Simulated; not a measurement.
System: chalcopyrite CuGaS2. Method: dielectric-dependent PBE hybrid (PAW).

Run with plane-wave cutoff 460 eV, 6×6×6 k mesh, Fermi–Dirac smearing 0.01 eV, no spin polarisation, scalar-relativistic PAW data made under PBE.

Cell (measured lattice):

```cif
data_Cu2Ga2S4
_chemical_formula_sum 'Ga2 Cu2 S4'
_space_group_name_H-M_alt 'P 1'
_space_group_IT_number 1
_cell_length_a 6.46257
_cell_length_b 6.46257
_cell_length_c 6.46257
_cell_angle_alpha 131.085
_cell_angle_beta 131.085
_cell_angle_gamma 71.677
loop_
_space_group_symop_operation_xyz
  'x, y, z'
loop_
_atom_site_label
_atom_site_type_symbol
_atom_site_fract_x
_atom_site_fract_y
_atom_site_fract_z
_atom_site_occupancy
Ga1 Ga 0.50000 0.50000 0.00000 1
Ga2 Ga 0.25000 0.75000 0.50000 1
Cu1 Cu 0.00000 0.00000 0.00000 1
Cu2 Cu 0.75000 0.25000 0.50000 1
S1 S 0.87500 0.87867 0.50367 1
S2 S 0.12133 0.62500 0.99633 1
S3 S 0.37500 0.37133 0.49633 1
S4 S 0.62867 0.12500 0.00367 1
```

Q: Give the computed band gap.

A: 
* **band gap**: 1.58 eV (on the SCF k mesh) (direct)

Measured, for comparison: band gap 2.5 eV (temperature not stated, no zero-point or thermal correction, direct or pseudo-direct at Γ; as tabulated in Ghosh et al. (2024), arXiv:2401.16805).

Note: cell and atoms aren't relaxed at this level (largest force component 0.29 eV/Å, pressure 0.9 GPa).

Spin–orbit coupling is not included.

The program is a quantum-chemistry and plane-wave code.
